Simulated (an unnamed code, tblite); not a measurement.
How well does each level of theory give the band gap of 1T (CdI2-type) ZrSe2?

Reference value: 1.18 eV (measured, temperature not stated, not corrected to a static lattice, fundamental, indirect, our sources range from 0.90 to 1.20; as tabulated in Rybak et al. (2022), arXiv:2210.12074).

```tsv
level (code)	value (eV)	cell (Å³/atom)	difference (eV)
GFN1-xTB (tblite)	0.00	24.43	-1.18
GFN2-xTB (tblite)	0.58	27.06	-0.60
LDA+SOC (unnamed code)	0.02 (indirect)	25.14	-1.16
PBE+SOC (unnamed code)	0.11 (indirect)	25.14	-1.07
PBEsol+SOC (unnamed code)	0.05 (indirect)	25.14	-1.13
HSE06+SOC (unnamed code)	0.73 (indirect)	25.14	-0.45
```

Leaving aside GFN1-xTB (doubt noted below), GFN2-xTB (doubt noted below): The levels aren't ranked against this reference (sources at odds).

Density-functional gaps are differences of (generalised) Kohn–Sham levels of a static lattice; semilocal ones lie below quasiparticle gaps as a rule. Measured gaps hold zero-point and thermal shifts unless a correction is named. Levels without +SOC have no spin–orbit coupling; where heavier elements are present it shifts gaps, mostly down, and can invert bands. A gap of zero means that the bands touch or overlap; how far they overlap is not shown.  GFN1-xTB, GFN2-xTB: the gap is read on the k mesh or supercell of the run alone and can be too large. GFN1-xTB, GFN2-xTB: the method was fitted mainly to molecules. Values are at the measured cell (atoms relaxed with PBEsol); GFN1-xTB and GFN2-xTB at the level's own relaxed cell. Both stretch the layers and squeeze them together (GFN1-xTB: a = 3.90 Å, c = 5.57 Å; GFN2-xTB: a = 4.18 Å, c = 5.37 Å; measured cell: a = 3.77 Å, c = 6.13 Å), so their gaps belong to a distorted structure. Cutoffs and k meshes differ between the levels. The unnamed code's density-functional and Hartree–Fock values are scalar-relativistic unless marked +SOC, with PAW data made under PBE.

Differences are worked out from the printed values.

The unnamed code is an electronic-structure program.
